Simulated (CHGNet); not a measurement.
## 1T (CdI2-type) HfS₂

The numbers are results of the machine-learned potential CHGNet-r²SCAN (trained on r²SCAN data), not measurements.

Cell (relaxed at this level):

```cif
data_HfS2
_chemical_formula_sum 'Hf1 S2'
_space_group_name_H-M_alt 'P 1'
_space_group_IT_number 1
_cell_length_a 3.66067
_cell_length_b 3.66067
_cell_length_c 6.17253
_cell_angle_alpha 90.000
_cell_angle_beta 90.000
_cell_angle_gamma 120.000
loop_
_space_group_symop_operation_xyz
  'x, y, z'
loop_
_atom_site_label
_atom_site_type_symbol
_atom_site_fract_x
_atom_site_fract_y
_atom_site_fract_z
_atom_site_occupancy
Hf1 Hf 0.00000 0.00000 0.00000 1
S1 S 0.33333 0.66667 0.23069 1
S2 S 0.66667 0.33333 0.76931 1
```

```yaml
lattice_parameter_a: 3.661 Å
c axis length: 6.173 Å
```

Measured, for comparison: lattice constant a 3.635 Å (temperature not stated, no zero-point or thermal correction; as tabulated in Björkman (2014), arXiv:1406.2436); lattice parameter c 5.83 Å (temperature not stated, zero-point anharmonic expansion removed (computed with revB86b-DF2); no thermal correction; as tabulated in Björkman (2014), arXiv:1406.2436). Computed (rounded) less measured: lattice constant a +0.7 %, lattice parameter c +5.9 %.

A machine-learned potential is trained on density-functional data: it inherits that level's misses and adds fitting errors of its own.

Note: this model's volume lies 7 % above that of the starting cell (a measured, published or database cell).
